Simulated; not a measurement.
**AlBH (doublet): trial inputs and their diagnosis at angle Al2–B1–H3 = 167.9°**

3 inputs are run for AlBH (doublet) as typed; the log has to tell whether the result can be used and what must change.

Computed with an electronic-structure code, Gaussian basis. Level: the settings change from run to run.

### Step 1. The system

The geometry derives from a PBE0/def2-TZVP stationary point (not a proven minimum). One angle is set to the value named; bond lengths are kept.

3 atoms, charge 0, spin multiplicity 2.

Atoms are counted from 1 here; the program's logs count them from 0.

Bond lengths: B1–Al2 2.120 Å, B1–H3 1.196 Å. Angles: Al2–B1–H3 167.9°.

Coordinates:

```xyz
3
AlBH
B     0.0000   -0.0920    0.3143
Al    0.0000   -0.0334   -1.8050
H     0.0000    0.1253    1.4907
```

### Step 2. Input 1

in.yaml

```yaml
crystal:
  periodic: [false, false, false]
  atoms:
    - {symbol: B, position_ang: [0.000000, -0.091982, 0.314337]}
    - {symbol: Al, position_ang: [0.000000, -0.033351, -1.805038]}
    - {symbol: H, position_ang: [0.000000, 0.125333, 1.490702]}
basis:
  gaussian: {orbitals: 6-31G}
magnetization: {spin_polarized: false, initial_magnetization: 1}
correlation: {active_space: {window: {electrons: 1, orbitals: 3}, states: [{multiplicity: 2, weights: [0.5, 1, 0.5, 0.5]}]}}
output: {forces: true}
```

Command:

```bash
$ dft run in.yaml --threads 1 --pin off --events-out ev --progress --plain --max-ram 2393MiB
```

What it wrote:

```text
Functional definition: HF
  name "HF"
  cite "Fock, Z. Phys. 61, 126 (1930) doi:10.1007/BF01340294"
  parent pbe
  exchange = exact_x
  correlation = 0
491 factors; integrals over basis functions are off by at most 1.5e-7 eV
mean field evaluation 1: about -7265.5175 eV, gradient 7.8e0 eV
mean field evaluation 2: about -7265.5180 eV, gradient 7.8e0 eV
mean field evaluation 4: about -7266.1335 eV, gradient 1.0e0 eV
mean field evaluation 8: about -7266.1656 eV, gradient 1.6e-3 eV
mean field evaluation 16: about -7266.1667 eV, gradient 5.3e-2 eV
mean field evaluation 32: about -7252.7727 eV, gradient 2.6e1 eV
mean field evaluation 64: about -7266.1143 eV, gradient 1.8e0 eV
mean field evaluation 96: about -7266.1659 eV, gradient 1.2e-1 eV
mean field evaluation 128: about -7266.1656 eV, gradient 8.5e-6 eV
mean field -7266.17940335 eV, -267.0271678799 hartree, gradient 1.0e-6 eV, S^2 0.750000; 9 other end points of the search recorded, 0 dependent functions left out
reference -7266.17940335 eV, -267.0271678799 hartree; 10, 9 occupied and 14, 15 virtual orbitals, 491 factors
Error: 4 states are sought, and the space of determinants holds 3 states of this symmetry and spin
```

Run time: 0.51 s. Hardware: 1 thread of Intel Xeon Platinum 8375C at 2.90GHz, shared host.

**Diagnosis.** The run stopped with an error. It says: «4 states are sought, and the space of determinants holds 3 states of this symmetry and spin». Cure: ask for fewer states or enlarge the space.

### Step 3. Input 2

in.yaml

```yaml
crystal:
  periodic: [false, false, false]
  atoms:
    - {symbol: B, position_ang: [0.000000, -0.091982, 0.314337]}
    - {symbol: Al, position_ang: [0.000000, -0.033351, -1.805038]}
    - {symbol: H, position_ang: [0.000000, 0.125333, 1.490702]}
basis:
  gaussian: {orbitals: 6-31G, point_charges: [{charge: -0.50, position_ang: [4.570, -0.250, -0.833]}]}
magnetization: {spin_polarized: false, initial_magnetization: 1}
hamiltonian: {pseudopotentials: {relativity: none}}
correlation: {method: ccsd_t, frozen_orbitals: {B: 9}}
scf: {lower_state_search: full}
```

Same command.

What it wrote:

```text
Functional definition: HF
  name "HF"
  cite "Fock, Z. Phys. 61, 126 (1930) doi:10.1007/BF01340294"
  parent pbe
  exchange = exact_x
  correlation = 0
Error: "frozen_orbitals" has no count for Al
```

Wall time 0.06 s (1 thread of Intel Xeon Platinum 8375C at 2.90GHz, shared host).

**Diagnosis.** The run was refused. The frozen-orbital counts are incomplete or too large. Fix: leave frozen_orbitals out, or give each element a count that its core has.

### Step 4. Input 3

in.yaml

```yaml
crystal:
  periodic: [false, false, false]
  atoms:
    - {symbol: B, position_ang: [0.000000, -0.091982, 0.314337]}
    - {symbol: Al, position_ang: [0.000000, -0.033351, -1.805038]}
    - {symbol: H, position_ang: [0.000000, 0.125333, 1.490702]}
basis:
  gaussian: {orbitals: def2-SVPD}
magnetization: {spin_polarized: false, initial_magnetization: 1}
correlation: {active_space: {window: {electrons: 3, orbitals: 3}, states: [{multiplicity: 2, weights: [1, 1]}], root: 2}}
```

The command is unchanged.

What it wrote:

```text
Error: the active space averages no state 2, counted from zero
```

Wall time 0.03 s (1 thread of Intel Xeon Platinum 8375C at 2.90GHz, shared host).

**Diagnosis.** The run was refused. The root asked for lies beyond the states averaged. Cure: average more states or name a lower root.

### Step 5. Summary

```csv
input,level,ended,cause,time
1,"CASSCF(1,3)/6-31G",stopped by an error,"4 states are sought, and the space of determinants holds 3 states of this symmetry and spin",0.51 s
2,CCSD(T) on ROHF/6-31G,refused,the frozen-orbital counts are incomplete or too large,0.06 s
3,"CASSCF(3,3)/def2-SVPD",refused,the root asked for lies beyond the states averaged,0.03 s
```

1 stopped by an error, 2 refused.
